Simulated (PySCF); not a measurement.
# A diatomic session: AlCl

Aim: find the lowest electronic state of AlCl, scan its bond at several levels of theory, and get bond length, wavenumber and dissociation energy from each curve.

Method: Al jorge-DZP-DKH, Cl jorge-DZP-DKH, spin-free X2C with a Gaussian nucleus; program: PySCF 2.14.0.

## Step 1: The job

A driver script around PySCF takes these settings:

```
atoms                         : Al, Cl
charge                        : 0
basis                         : Al jorge-DZP-DKH, Cl jorge-DZP-DKH
Hamiltonian                   : spin-free X2C with a Gaussian nucleus
basis functions               : 48
electrons treated             : 30
masses in u                   : 26.9815, 34.9689
levels                        : PBE0, PBE, r²SCAN, PBEsol, M06-2X, BP86, HF, MP2, SCS-MP2, CCSD, CCSD(T)
grid                          : 80 radial by 434 angular points
occupations                   : held fixed by the projection of orbital angular momentum
dissociation limit            : Al + Cl, each in its ground configuration
starting distance in angstrom : 2.165
values of 2S to try           : 0, 2
```

Started as:

```console
$ OMP_NUM_THREADS=1 python dia.py task.json out
```

The runs that follow: PBE0 along the bond; Other states along the same grid; PBE (GGA); r²SCAN; PBEsol (GGA); M06-2X; BP86; RHF (mean field); Correlated methods on the Hartree–Fock reference.

Before running it: what results should come out? Wanted: for each run, Re; ωe; De; μ.

The runs gave:

Lowest PBE0 solution found, without spin–orbit coupling: ¹Σ⁺ (singlet), closed shell. State 2 has its PBE0 minimum 2.84 eV higher. The other levels ran on the lowest alone.

```tsv
level	Re (Å)	ωe (cm⁻¹)	De (eV)	μ (D)
RHF	2.182	456	3.86	-1.99
RHF-MP2	2.171	471	4.91	n/a
RHF-SCS-MP2	2.175	467	4.79	n/a
RHF-CCSD	2.173	469	4.65	n/a
RHF-CCSD(T)	2.175	469	4.74	n/a
PBE	2.197	442	5.10	-1.83
PBEsol	2.185	450	5.33	-1.75
BP86	2.200	439	5.08	-1.89
r²SCAN	2.177	458	5.09	-1.66
PBE0	2.179	456	5.00	-1.85
M06-2X	2.181	454	5.22	-2.15
measured	2.130113	481.3	n/a	n/a
```

De is counted to Al + Cl in their ground configurations. A positive dipole means Al(−)Cl(+).

Measured values: Huber and Herzberg, Constants of Diatomic Molecules, 1979.

Differences from the measured constants:

```tsv
level	Re (mÅ)	ωe (%)
RHF	+52	-5.2
RHF-MP2	+41	-2.1
RHF-SCS-MP2	+45	-2.9
RHF-CCSD	+43	-2.5
RHF-CCSD(T)	+45	-2.6
PBE	+67	-8.2
PBEsol	+55	-6.5
BP86	+70	-8.9
r²SCAN	+46	-4.8
PBE0	+49	-5.3
M06-2X	+51	-5.7
```

Judged by the measured constants: best bond length RHF-MP2 (+41 mÅ), worst BP86 (+70 mÅ); best wavenumber RHF-MP2 (-2.1 %), worst BP86 (-8.9 %). In a basis this small the correlated methods are far from their limit, so the ranking is that of method and basis together. Among the levels with a De in the table, it runs from 3.86 eV (RHF) to 5.33 eV (PBEsol).

Correlated steps freeze 10 core orbitals.

**Sources of the measured values.**

Huber and Herzberg, Constants of Diatomic Molecules, 1979 reports, for the gas: bond length Re 2.13011 Å; harmonic wavenumber ωe 481.3 cm⁻¹.
